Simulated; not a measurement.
# Be₂H₂ (singlet): PBE, revPBE, r2SCAN over a scan of the distance Be1–Be2, cc-pVDZ, part 2 of 3

Gaussian basis; cc-pVDZ, all electrons in the functionals. Earlier steps stand in the parts before.

## Step 14: revPBE, 1.849 Å

The input, in.yaml:

```yaml
crystal:
  periodic: [false, false, false]
  atoms:
    - {symbol: Be, position_ang: [0.000000, 0.000000, 0.924500]}
    - {symbol: Be, position_ang: [0.000000, 0.000000, -0.924500]}
    - {symbol: H, position_ang: [0.000000, 0.000000, 2.272018]}
    - {symbol: H, position_ang: [0.000000, 0.000000, -2.272018]}
basis:
  gaussian: {orbitals: cc-pVDZ}
hamiltonian: {xc: {name: revPBE}}
```

On the command line:

```console
$ dft run in.yaml --threads 1 --pin off --events-out ev --progress --plain --max-ram 2393MiB
```

Log (excerpt; [...] marks lines left out):

```text
Functional definition: revPBE
  name "revPBE"
  cite "Zhang & Yang, Phys. Rev. Lett. 80, 890 (1998) doi:10.1103/PhysRevLett.80.890"
  cite "Perdew, Burke & Ernzerhof, Phys. Rev. Lett. 77, 3865 (1996) doi:10.1103/PhysRevLett.77.3865"
[...]
392 factors; their error is unknown
[...]
mean field -832.55513240 eV, -30.5958367896 hartree, gradient 4.9e-5 eV, S^2 0.000000; 0 other end points of the search recorded, 0 dependent functions left out
reference -832.55518438 eV, -30.5958386998 hartree; 5, 5 occupied and 33, 33 virtual orbitals, 392 factors
Total energy: -832.55518438 eV, -30.5958386998 hartree
```

Wall time 0.36 s (1 thread of Arm Neoverse V1, shared host).

## Step 15: revPBE, 2.106 Å

The input, in.yaml:

```yaml
crystal:
  periodic: [false, false, false]
  atoms:
    - {symbol: Be, position_ang: [0.000000, 0.000000, 1.052730]}
    - {symbol: Be, position_ang: [0.000000, 0.000000, -1.052730]}
    - {symbol: H, position_ang: [0.000000, 0.000000, 2.400248]}
    - {symbol: H, position_ang: [0.000000, 0.000000, -2.400248]}
basis:
  gaussian: {orbitals: cc-pVDZ}
hamiltonian: {xc: {name: revPBE}}
```

The command is unchanged.

Log (excerpt; [...] marks lines left out):

```text
Functional definition: revPBE
  name "revPBE"
  cite "Zhang & Yang, Phys. Rev. Lett. 80, 890 (1998) doi:10.1103/PhysRevLett.80.890"
  cite "Perdew, Burke & Ernzerhof, Phys. Rev. Lett. 77, 3865 (1996) doi:10.1103/PhysRevLett.77.3865"
[...]
392 factors; their error is unknown
[...]
mean field -832.89905970 eV, -30.6084758847 hartree, gradient 5.0e-5 eV, S^2 0.000000; 0 other end points of the search recorded, 0 dependent functions left out
reference -832.89911180 eV, -30.6084777994 hartree; 5, 5 occupied and 33, 33 virtual orbitals, 392 factors
Total energy: -832.89911180 eV, -30.6084777994 hartree
```

Run time: 0.36 s. Hardware: 1 thread of Arm Neoverse V1, shared host.

## Step 16: revPBE, 2.346 Å

The input, in.yaml:

```yaml
crystal:
  periodic: [false, false, false]
  atoms:
    - {symbol: Be, position_ang: [0.000000, 0.000000, 1.173000]}
    - {symbol: Be, position_ang: [0.000000, 0.000000, -1.173000]}
    - {symbol: H, position_ang: [0.000000, 0.000000, 2.520518]}
    - {symbol: H, position_ang: [0.000000, 0.000000, -2.520518]}
basis:
  gaussian: {orbitals: cc-pVDZ}
hamiltonian: {xc: {name: revPBE}}
```

Same command.

Log (excerpt; [...] marks lines left out):

```text
Functional definition: revPBE
  name "revPBE"
  cite "Zhang & Yang, Phys. Rev. Lett. 80, 890 (1998) doi:10.1103/PhysRevLett.80.890"
  cite "Perdew, Burke & Ernzerhof, Phys. Rev. Lett. 77, 3865 (1996) doi:10.1103/PhysRevLett.77.3865"
[...]
392 factors; their error is unknown
[...]
mean field -832.74652767 eV, -30.6028704361 hartree, gradient 5.7e-5 eV, S^2 0.000000; 0 other end points of the search recorded, 0 dependent functions left out
reference -832.74657954 eV, -30.6028723422 hartree; 5, 5 occupied and 33, 33 virtual orbitals, 392 factors
Total energy: -832.74657954 eV, -30.6028723422 hartree
```

Wall time 0.33 s (1 thread of Arm Neoverse V1, shared host).

From 2.106 Å: +0.153 eV.

## Step 17: revPBE, 2.520 Å

The input, in.yaml:

```yaml
crystal:
  periodic: [false, false, false]
  atoms:
    - {symbol: Be, position_ang: [0.000000, 0.000000, 1.260000]}
    - {symbol: Be, position_ang: [0.000000, 0.000000, -1.260000]}
    - {symbol: H, position_ang: [0.000000, 0.000000, 2.607518]}
    - {symbol: H, position_ang: [0.000000, 0.000000, -2.607518]}
basis:
  gaussian: {orbitals: cc-pVDZ}
hamiltonian: {xc: {name: revPBE}}
```

Launched as before.

Log (excerpt; [...] marks lines left out):

```text
Functional definition: revPBE
  name "revPBE"
  cite "Zhang & Yang, Phys. Rev. Lett. 80, 890 (1998) doi:10.1103/PhysRevLett.80.890"
  cite "Perdew, Burke & Ernzerhof, Phys. Rev. Lett. 77, 3865 (1996) doi:10.1103/PhysRevLett.77.3865"
[...]
392 factors; their error is unknown
[...]
mean field -832.50258616 eV, -30.5939057507 hartree, gradient 2.4e-5 eV, S^2 0.000000; 0 other end points of the search recorded, 0 dependent functions left out
reference -832.50263783 eV, -30.5939076498 hartree; 5, 5 occupied and 33, 33 virtual orbitals, 392 factors
Total energy: -832.50263783 eV, -30.5939076498 hartree
```

It took 0.39 s on 1 thread of Arm Neoverse V1, shared host.

From 2.106 Å: +0.396 eV.

## Step 18: revPBE, 2.872 Å

The input, in.yaml:

```yaml
crystal:
  periodic: [false, false, false]
  atoms:
    - {symbol: Be, position_ang: [0.000000, 0.000000, 1.436000]}
    - {symbol: Be, position_ang: [0.000000, 0.000000, -1.436000]}
    - {symbol: H, position_ang: [0.000000, 0.000000, 2.783518]}
    - {symbol: H, position_ang: [0.000000, 0.000000, -2.783518]}
basis:
  gaussian: {orbitals: cc-pVDZ}
hamiltonian: {xc: {name: revPBE}}
```

Launched as before.

Log (excerpt; [...] marks lines left out):

```text
Functional definition: revPBE
  name "revPBE"
  cite "Zhang & Yang, Phys. Rev. Lett. 80, 890 (1998) doi:10.1103/PhysRevLett.80.890"
  cite "Perdew, Burke & Ernzerhof, Phys. Rev. Lett. 77, 3865 (1996) doi:10.1103/PhysRevLett.77.3865"
[...]
392 factors; their error is unknown
[...]
mean field -831.88557627 eV, -30.5712310556 hartree, gradient 7.5e-6 eV, S^2 0.000000; 0 other end points of the search recorded, 0 dependent functions left out
reference -831.88562769 eV, -30.5712329451 hartree; 5, 5 occupied and 33, 33 virtual orbitals, 392 factors
Total energy: -831.88562769 eV, -30.5712329451 hartree
```

Wall time 0.39 s (1 thread of Arm Neoverse V1, shared host).

From 2.106 Å: +1.013 eV.

## Step 19: revPBE, 3.339 Å

The input, in.yaml:

```yaml
crystal:
  periodic: [false, false, false]
  atoms:
    - {symbol: Be, position_ang: [0.000000, 0.000000, 1.669500]}
    - {symbol: Be, position_ang: [0.000000, 0.000000, -1.669500]}
    - {symbol: H, position_ang: [0.000000, 0.000000, 3.017018]}
    - {symbol: H, position_ang: [0.000000, 0.000000, -3.017018]}
basis:
  gaussian: {orbitals: cc-pVDZ}
magnetization: {spin_polarized: true, initial_magnetization: 0}
hamiltonian: {xc: {name: revPBE}}
```

Same command.

Log (excerpt; [...] marks lines left out):

```text
Functional definition: revPBE
  name "revPBE"
  cite "Zhang & Yang, Phys. Rev. Lett. 80, 890 (1998) doi:10.1103/PhysRevLett.80.890"
  cite "Perdew, Burke & Ernzerhof, Phys. Rev. Lett. 77, 3865 (1996) doi:10.1103/PhysRevLett.77.3865"
[...]
392 factors; their error is unknown
[...]
mean field -831.06990095 eV, -30.5412555404 hartree, gradient 6.9e-6 eV, S^2 0.000000; 2 other end points of the search recorded, 0 dependent functions left out
reference -831.06995245 eV, -30.5412574330 hartree; 5, 5 occupied and 33, 33 virtual orbitals, 392 factors
Total energy: -831.06995245 eV, -30.5412574330 hartree
```

Run time: 0.84 s. Hardware: 1 thread of Arm Neoverse V1, shared host.

From the report: ⟨S²⟩ of the determinant 0.000 (pure singlet: 0.00).

From 2.106 Å: +1.829 eV.

## Step 20: revPBE, 3.814 Å

The input, in.yaml:

```yaml
crystal:
  periodic: [false, false, false]
  atoms:
    - {symbol: Be, position_ang: [0.000000, 0.000000, 1.907000]}
    - {symbol: Be, position_ang: [0.000000, 0.000000, -1.907000]}
    - {symbol: H, position_ang: [0.000000, 0.000000, 3.254518]}
    - {symbol: H, position_ang: [0.000000, 0.000000, -3.254518]}
basis:
  gaussian: {orbitals: cc-pVDZ}
magnetization: {spin_polarized: true, initial_magnetization: 0}
hamiltonian: {xc: {name: revPBE}}
```

The command is unchanged.

Log (excerpt; [...] marks lines left out):

```text
Functional definition: revPBE
  name "revPBE"
  cite "Zhang & Yang, Phys. Rev. Lett. 80, 890 (1998) doi:10.1103/PhysRevLett.80.890"
  cite "Perdew, Burke & Ernzerhof, Phys. Rev. Lett. 77, 3865 (1996) doi:10.1103/PhysRevLett.77.3865"
[...]
392 factors; their error is unknown
[...]
mean field -830.41693061 eV, -30.5172593229 hartree, gradient 9.4e-6 eV, S^2 0.338650; 4 other end points of the search recorded, 0 dependent functions left out
reference -830.41698351 eV, -30.5172612671 hartree; 5, 5 occupied and 33, 33 virtual orbitals, 392 factors
Total energy: -830.41698351 eV, -30.5172612671 hartree
```

Wall time 1.5 s (1 thread of Arm Neoverse V1, shared host).

From the report: ⟨S²⟩ of the determinant 0.339 (pure singlet: 0.00).

From 2.106 Å: +2.482 eV.

## Step 21: revPBE, 4.633 Å

The input, in.yaml:

```yaml
crystal:
  periodic: [false, false, false]
  atoms:
    - {symbol: Be, position_ang: [0.000000, 0.000000, 2.316500]}
    - {symbol: Be, position_ang: [0.000000, 0.000000, -2.316500]}
    - {symbol: H, position_ang: [0.000000, 0.000000, 3.664018]}
    - {symbol: H, position_ang: [0.000000, 0.000000, -3.664018]}
basis:
  gaussian: {orbitals: cc-pVDZ}
magnetization: {spin_polarized: true, initial_magnetization: 0}
hamiltonian: {xc: {name: revPBE}}
```

The command is unchanged.

Log (excerpt; [...] marks lines left out):

```text
Functional definition: revPBE
  name "revPBE"
  cite "Zhang & Yang, Phys. Rev. Lett. 80, 890 (1998) doi:10.1103/PhysRevLett.80.890"
  cite "Perdew, Burke & Ernzerhof, Phys. Rev. Lett. 77, 3865 (1996) doi:10.1103/PhysRevLett.77.3865"
[...]
392 factors; their error is unknown
[...]
mean field -830.03966388 eV, -30.5033950264 hartree, gradient 6.7e-6 eV, S^2 0.886397; 5 other end points of the search recorded, 0 dependent functions left out
reference -830.03972109 eV, -30.5033971289 hartree; 5, 5 occupied and 33, 33 virtual orbitals, 392 factors
Total energy: -830.03972109 eV, -30.5033971289 hartree
```

Run time: 2.2 s. Hardware: 1 thread of Arm Neoverse V1, shared host.

From the report: ⟨S²⟩ of the determinant 0.886 (pure singlet: 0.00). The determinant is far from a pure spin state, so its energy mixes those of several spin states (harmless only where they are near-degenerate, as at dissociation).

From 2.106 Å: +2.859 eV.

## Step 22: revPBE, 5.724 Å

The input, in.yaml:

```yaml
crystal:
  periodic: [false, false, false]
  atoms:
    - {symbol: Be, position_ang: [0.000000, 0.000000, 2.862000]}
    - {symbol: Be, position_ang: [0.000000, 0.000000, -2.862000]}
    - {symbol: H, position_ang: [0.000000, 0.000000, 4.209518]}
    - {symbol: H, position_ang: [0.000000, 0.000000, -4.209518]}
basis:
  gaussian: {orbitals: cc-pVDZ}
magnetization: {spin_polarized: true, initial_magnetization: 0}
hamiltonian: {xc: {name: revPBE}}
```

The command is unchanged.

Log (excerpt; [...] marks lines left out):

```text
Functional definition: revPBE
  name "revPBE"
  cite "Zhang & Yang, Phys. Rev. Lett. 80, 890 (1998) doi:10.1103/PhysRevLett.80.890"
  cite "Perdew, Burke & Ernzerhof, Phys. Rev. Lett. 77, 3865 (1996) doi:10.1103/PhysRevLett.77.3865"
[...]
392 factors; their error is unknown
[...]
mean field -829.96768749 eV, -30.5007499430 hartree, gradient 1.3e-5 eV, S^2 0.989091; 7 other end points of the search recorded, 0 dependent functions left out
reference -829.96775012 eV, -30.5007522446 hartree; 5, 5 occupied and 33, 33 virtual orbitals, 392 factors
Total energy: -829.96775012 eV, -30.5007522446 hartree
```

It took 2.2 s on 1 thread of Arm Neoverse V1, shared host.

From the report: ⟨S²⟩ of the determinant 0.989 (pure singlet: 0.00). The determinant is far from a pure spin state, so its energy mixes those of several spin states (harmless only where they are near-degenerate, as at dissociation).

From 2.106 Å: +2.931 eV.

## Step 23: revPBE, 7.111 Å

The input, in.yaml:

```yaml
crystal:
  periodic: [false, false, false]
  atoms:
    - {symbol: Be, position_ang: [0.000000, 0.000000, 3.555500]}
    - {symbol: Be, position_ang: [0.000000, 0.000000, -3.555500]}
    - {symbol: H, position_ang: [0.000000, 0.000000, 4.903018]}
    - {symbol: H, position_ang: [0.000000, 0.000000, -4.903018]}
basis:
  gaussian: {orbitals: cc-pVDZ}
magnetization: {spin_polarized: true, initial_magnetization: 0}
hamiltonian: {xc: {name: revPBE}}
```

Same command.

Log (excerpt; [...] marks lines left out):

```text
Functional definition: revPBE
  name "revPBE"
  cite "Zhang & Yang, Phys. Rev. Lett. 80, 890 (1998) doi:10.1103/PhysRevLett.80.890"
  cite "Perdew, Burke & Ernzerhof, Phys. Rev. Lett. 77, 3865 (1996) doi:10.1103/PhysRevLett.77.3865"
[...]
392 factors; their error is unknown
[...]
mean field -829.96118316 eV, -30.5005109132 hartree, gradient 5.2e-6 eV, S^2 1.000642; 7 other end points of the search recorded, 0 dependent functions left out
reference -829.96124984 eV, -30.5005133637 hartree; 5, 5 occupied and 33, 33 virtual orbitals, 392 factors
Total energy: -829.96124984 eV, -30.5005133637 hartree
```

Run time: 2.8 s. Hardware: 1 thread of Arm Neoverse V1, shared host.

From the report: ⟨S²⟩ of the determinant 1.001 (pure singlet: 0.00). The determinant is far from a pure spin state, so its energy mixes those of several spin states (harmless only where they are near-degenerate, as at dissociation).

From 2.106 Å: +2.938 eV.

## Step 24: r2SCAN, 1.683 Å

The input, in.yaml:

```yaml
crystal:
  periodic: [false, false, false]
  atoms:
    - {symbol: Be, position_ang: [0.000000, 0.000000, 0.841500]}
    - {symbol: Be, position_ang: [0.000000, 0.000000, -0.841500]}
    - {symbol: H, position_ang: [0.000000, 0.000000, 2.189018]}
    - {symbol: H, position_ang: [0.000000, 0.000000, -2.189018]}
basis:
  gaussian: {orbitals: cc-pVDZ}
hamiltonian: {xc: {name: r2SCAN}}
output: {forces: true}
```

The command is unchanged.

Log (excerpt; [...] marks lines left out):

```text
Functional definition: r2SCAN
  name "r2SCAN"
  cite "Furness, Kaplan, Ning, Perdew & Sun, J. Phys. Chem. Lett. 11, 8208 (2020) doi:10.1021/acs.jpclett.0c02405"
  cite "Furness, Kaplan, Ning, Perdew & Sun, J. Phys. Chem. Lett. 11, 9248 (2020) doi:10.1021/acs.jpclett.0c03077"
  parent r2scan
[...]
392 factors; their error is unknown
[...]
Total energy: -831.13102122 eV, -30.5435016692 hartree
Atom 0 at     0.000000     0.000000     0.841500 Å, force     0.000000     0.000000     6.591048 eV/Å
Atom 1 at     0.000000     0.000000    -0.841500 Å, force    -0.000000     0.000000    -6.591048 eV/Å
Atom 2 at     0.000000     0.000000     2.189018 Å, force     0.000000    -0.000000     0.066568 eV/Å
Atom 3 at     0.000000     0.000000    -2.189018 Å, force     0.000000    -0.000000    -0.066568 eV/Å
Dipole moment:     0.000000    -0.000000    -0.000000 e Å
```

Run time: 0.99 s. Hardware: 1 thread of Arm Neoverse V1, shared host.

## Step 25: r2SCAN, 1.849 Å

The input, in.yaml:

```yaml
crystal:
  periodic: [false, false, false]
  atoms:
    - {symbol: Be, position_ang: [0.000000, 0.000000, 0.924500]}
    - {symbol: Be, position_ang: [0.000000, 0.000000, -0.924500]}
    - {symbol: H, position_ang: [0.000000, 0.000000, 2.272018]}
    - {symbol: H, position_ang: [0.000000, 0.000000, -2.272018]}
basis:
  gaussian: {orbitals: cc-pVDZ}
hamiltonian: {xc: {name: r2SCAN}}
```

The command is unchanged.

Log (excerpt; [...] marks lines left out):

```text
Functional definition: r2SCAN
  name "r2SCAN"
  cite "Furness, Kaplan, Ning, Perdew & Sun, J. Phys. Chem. Lett. 11, 8208 (2020) doi:10.1021/acs.jpclett.0c02405"
  cite "Furness, Kaplan, Ning, Perdew & Sun, J. Phys. Chem. Lett. 11, 9248 (2020) doi:10.1021/acs.jpclett.0c03077"
  parent r2scan
[...]
392 factors; their error is unknown
[...]
mean field -831.91284784 eV, -30.5722332673 hartree, gradient 5.7e-5 eV, S^2 0.000000; 0 other end points of the search recorded, 0 dependent functions left out
reference -831.91286069 eV, -30.5722337396 hartree; 5, 5 occupied and 33, 33 virtual orbitals, 392 factors
Total energy: -831.91286069 eV, -30.5722337396 hartree
```

Wall time 0.84 s (1 thread of Arm Neoverse V1, shared host).

## Step 26: r2SCAN, 2.106 Å

The input, in.yaml:

```yaml
crystal:
  periodic: [false, false, false]
  atoms:
    - {symbol: Be, position_ang: [0.000000, 0.000000, 1.052730]}
    - {symbol: Be, position_ang: [0.000000, 0.000000, -1.052730]}
    - {symbol: H, position_ang: [0.000000, 0.000000, 2.400248]}
    - {symbol: H, position_ang: [0.000000, 0.000000, -2.400248]}
basis:
  gaussian: {orbitals: cc-pVDZ}
hamiltonian: {xc: {name: r2SCAN}}
output: {forces: true}
```

Launched as before.

Log (excerpt; [...] marks lines left out):

```text
Functional definition: r2SCAN
  name "r2SCAN"
  cite "Furness, Kaplan, Ning, Perdew & Sun, J. Phys. Chem. Lett. 11, 8208 (2020) doi:10.1021/acs.jpclett.0c02405"
  cite "Furness, Kaplan, Ning, Perdew & Sun, J. Phys. Chem. Lett. 11, 9248 (2020) doi:10.1021/acs.jpclett.0c03077"
  parent r2scan
[...]
392 factors; their error is unknown
[...]
Total energy: -832.26140373 eV, -30.5850424600 hartree
Atom 0 at     0.000000     0.000000     1.052730 Å, force     0.000000     0.000000    -0.018575 eV/Å
Atom 1 at     0.000000     0.000000    -1.052730 Å, force     0.000000     0.000000     0.018575 eV/Å
Atom 2 at     0.000000     0.000000     2.400248 Å, force    -0.000000    -0.000000     0.072415 eV/Å
Atom 3 at     0.000000     0.000000    -2.400248 Å, force    -0.000000    -0.000000    -0.072415 eV/Å
Dipole moment:     0.000000     0.000000     0.000000 e Å
```

Wall time 0.96 s (1 thread of Arm Neoverse V1, shared host).

[end of part 2 of 3]
